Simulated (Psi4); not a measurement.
**HF/3-21G run of NClO (nitrosyl chloride)**

What is the vertical ionisation energy of NClO (nitrosyl chloride) at HF/3-21G? 

Program for the calculation: Psi4 1.11.

8 further runs of the same task are left out: 8 that didn't finish.

**What was measured.**

NIST CCCBDB quotes, for the gas: dipole moment 1.9 D.

The runs below are set against these values where they give the same quantity.

### Step 1. The structure to begin with

The species is NClO (3 atoms), meant as a singlet with charge 0. As SMILES, `O=NCl`. Geometry: relaxed at PBE0-D4/def2-TZVP.

Bond lengths: O1–N2 1.127 Å, N2–Cl3 1.944 Å. Angles: O1–N2–Cl3 113.9°.

### Step 2. Energy and gradient at HF/3-21G

Contents of clno.inp:

```
memory 2200 mb

molecule system {
  O
  N 1 1.126583
  Cl 2 1.943838 1 113.93011
  symmetry c1
  no_reorient
  no_com
}

set {
  reference rhf
  puream true
  e_convergence 1e-09
  d_convergence 1e-08
  scf_type pk
}

gradient('hf/3-21G')
```

Launch:

```
$ psi4 -i clno.inp -o clno.out -n 1
```

clno.out (excerpt; [...] marks lines left out):

```text
[...]
  Running in c1 symmetry.
[...]
  Nuclear repulsion =   86.249460500242350
[...]
  Multiplicity = 1
[...]
  Nalpha       = 16
  Nbeta        = 16
[...]
    Number of basis functions: 31
[...]
   @RHF iter   1:  -585.66266119420004   -4.93068e-01   1.27738e-02 DIIS/ADIIS
[...]
   @RHF iter  13:  -585.75095474496868   -1.47793e-12   6.22624e-09 DIIS
[...]
    Orbital Energies [Eh]
    ---------------------
    Doubly Occupied:
       1A   -104.105960     2A    -20.675274     3A    -15.787832
       4A    -10.500267     5A     -7.963569     6A     -7.959889
       7A     -7.959726     8A     -1.733968     9A     -1.121361
      10A     -0.956368    11A     -0.787001    12A     -0.754410
      13A     -0.736889    14A     -0.465821    15A     -0.465162
      16A     -0.428300
[...]
  @RHF Final Energy:  -585.75095474496868
   => Energetics <=
    Nuclear Repulsion Energy =             86.2494605002423498
    One-Electron Energy =                -979.1972343891394530
    Two-Electron Energy =                 307.1968191439284510
    Total Energy =                       -585.7509547449686806
[...]
 Multipole Moments:
 ------------------------------------------------------------------------------------
     Multipole            Electronic (a.u.)      Nuclear  (a.u.)        Total (a.u.)
 ------------------------------------------------------------------------------------
 L = 1.  Multiply by 2.5417464519 to convert [e a0] to [Debye]
 Dipole X            :          0.0711953           -0.7528396           -0.6816443
 Dipole Y            :         -0.2327641            0.5928822            0.3601181
 Dipole Z            :         -0.0000000            0.0000000           -0.0000000
 Magnitude           :                                                    0.7709241
[...]
  -Total Gradient:
     Atom            X                  Y                   Z
    ------   -----------------  -----------------  -----------------
       1       -0.004200960099    -0.024270988941     0.000000000000
       2        0.019050840106     0.020344807229     0.000000000000
       3       -0.014849880018     0.003926181705    -0.000000000000
[...]
```

Wall time 5.1 s (1 thread of Intel Xeon at 2.50GHz (Skylake/Cascade Lake), shared host); peak memory 0.18 GiB.

### Step 3. The doublet cation, same level

Contents of clno.py:

```python
import psi4

psi4.set_memory(2200000000)
psi4.set_num_threads(1)
psi4.set_output_file('psi4.out', False)

mol = psi4.geometry("""
1 2
O      1.88987730    -0.63935104     0.97109246
N      0.09836024    -1.13298530    -0.06772778
Cl    -1.98823755     1.77237413    -0.90336468
units au
symmetry c1
""")

psi4.set_options({
    'basis': '3-21G',
    'reference': 'uhf',
    'puream': True,
    'e_convergence': 1e-09,
    'd_convergence': 1e-08,
    'scf_type': 'pk',
    'maxiter': 100,
})

e_tot, wfn = psi4.gradient('hf', molecule=mol, return_wfn=True)
psi4.oeprop(wfn, 'MAYER_INDICES', 'QUADRUPOLE', 'DIPOLE')
print('gradient / Eh bohr^-1')
print(e_tot.np.round(6))
print(f'energy = {wfn.energy():.10f} Eh')
```

Launch:

```
$ python clno.py
```

psi4.out (excerpt; [...] marks lines left out):

```text
[...]
  Running in c1 symmetry.
[...]
  Nuclear repulsion =   86.249462504847045
[...]
  Multiplicity = 2
[...]
  Nalpha       = 16
  Nbeta        = 15
[...]
    Number of basis functions: 31
[...]
   @UHF iter   1:  -585.14137032146220    2.82234e-02   1.84815e-02 DIIS/ADIIS
[...]
   @UHF iter  26:  -585.36735570873782   -6.36646e-12   9.22072e-09 DIIS
[...]
   @S^2 Observed:                9.838900025E-01
[...]
  @UHF Final Energy:  -585.36735570873782
   => Energetics <=
    Nuclear Repulsion Energy =             86.2494625048470454
    One-Electron Energy =                -968.3899881375219820
    Two-Electron Energy =                 296.7731699239370187
    Total Energy =                       -585.3673557087379322
  UHF NO Occupations:
  HONO-2 :   14  A 1.9433930
  HONO-1 :   15  A 1.9379678
[...]
  -Total Gradient:
     Atom            X                  Y                   Z
    ------   -----------------  -----------------  -----------------
       1        0.024639139591     0.020717565602     0.000000000000
       2       -0.053487499513     0.003267159950    -0.000000000000
       3        0.028848359926    -0.023984725551    -0.000000000000
[...]
 Multipole Moments:
 ------------------------------------------------------------------------------------
     Multipole            Electronic (a.u.)      Nuclear  (a.u.)        Total (a.u.)
 ------------------------------------------------------------------------------------
 L = 1.  Multiply by 2.5417464519 to convert [e a0] to [Debye]
 Dipole X            :         -0.1710214            0.7519124            0.5808910
 Dipole Y            :          0.1110165           -0.5940577           -0.4830412
 Dipole Z            :         -0.0000000           -0.0000000           -0.0000000
 Magnitude           :                                                    0.7554887
 L = 2.  Multiply by 1.3450342976 to convert [e a0^2] to [Debye ang]
 Quadrupole XX       :       -117.5162452          104.6605150          -12.8557302
 Quadrupole XY       :         63.5975889          -66.7119080           -3.1143191
[...]
```

Standard output:

```text
gradient / Eh bohr^-1
[[ 0.024639  0.020718  0.      ]
 [-0.053487  0.003267 -0.      ]
 [ 0.028848 -0.023985 -0.      ]]
energy = -585.3673557087 Eh
```

It took 5.1 s on 1 thread of Intel Xeon at 2.50GHz (Skylake/Cascade Lake), shared host; peak memory 0.18 GiB.

### Step 4. Summary of results

At HF/3-21G:

| quantity | value |
| --- | --- |
| singlet NClO: total energy | -585.75095 Eh |
| singlet NClO: dipole moment | 1.96 D |
| singlet NClO: HOMO energy | -11.65 eV |
| singlet NClO: LUMO energy | 1.12 eV |
| singlet NClO: HOMO–LUMO gap | 12.78 eV |
| singlet NClO: largest force on an atom | 1.433 eV/Å |
| doublet cation: total energy | -585.36736 Eh |
| doublet cation: HOMO energy (highest over α and β) | -20.72 eV |
| doublet cation: LUMO energy (lowest over α and β) | -9.27 eV |
| doublet cation: ⟨S²⟩ | 0.984 |
| doublet cation: largest force on an atom | 2.756 eV/Å |
| vertical ionisation energy (to the doublet cation) | 10.438 eV |

In words: The vertical ionisation energy comes to 10.44 eV (1007 kJ/mol). The largest force (singlet NClO) is 1.43 eV/Å: the shape isn't a stationary point for this species at this level. −ε(HOMO) before ionisation, 11.65 eV, is 1.22 eV above this ionisation energy. At HF/3-21G: The measured dipole moment is 1.90 D (NIST CCCBDB); the computed value is 0.06 D (3 %) too high. ⟨S²⟩ (doublet cation) is 0.98 where a pure doublet has 0.75: the reference is spin-contaminated.
